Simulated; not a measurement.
**Question.** Ca (fcc (Cu type), Fm-3m) is relaxed with LDA in a plane-wave PAW code. What lattice parameters of the conventional cell result?

**Answer.** a = 5.337 Å.

Measured, for comparison: a (Å) 5.553 [static lattice; 0 K; as given in Gábor I. Csonka, John P. Perdew, Adrienn Ruzsinszky et al., Physical Review B (2009), arXiv:0903.4037] against 5.337. The calculation is for a static lattice.

The LDA relaxation kept the symmetry of its start.

Potentials: the later of the program's two PAW sets.
